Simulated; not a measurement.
**Band gap of cubic perovskite BaSnO₃: levels of theory against measurement**

Reference value: 2.95 eV (measured, temperature not stated, not corrected to a static lattice, indirect, from the absorption edge of a single crystal; as tabulated in Kim et al. (2012), arXiv:1207.0764).

### Question
Which of these levels comes closest to the reference?
A) HSE06+SOC
B) r²SCAN+SOC
C) PBE+SOC
D) PBEsol+SOC

### Answer
A, HSE06+SOC

| level (code) | value (eV) | difference (eV) |
|---|---|---|
| PBE+SOC | 1.01 (indirect) | -1.94 |
| PBEsol+SOC | 0.91 (indirect) | -2.04 |
| r²SCAN+SOC | 1.71 (indirect) | -1.24 |
| HSE06+SOC | 2.66 (indirect) | -0.29 |

Closest of these to the reference: HSE06+SOC (-0.29 eV). Farthest off: PBEsol+SOC (-2.04 eV). Of these only HSE06+SOC lands within 1 eV. All 4 levels lie below the reference.

Density-functional values are differences of (generalised) Kohn–Sham levels of a static lattice; semilocal ones lie below quasiparticle gaps as a rule. Measured values hold zero-point and thermal shifts unless a correction is named.  Values are at the measured cell. Cutoffs and k meshes differ between the levels. The program's density-functional and Hartree–Fock values are scalar-relativistic unless marked +SOC, with PAW data made under PBE.

Differences are worked out from the printed values.
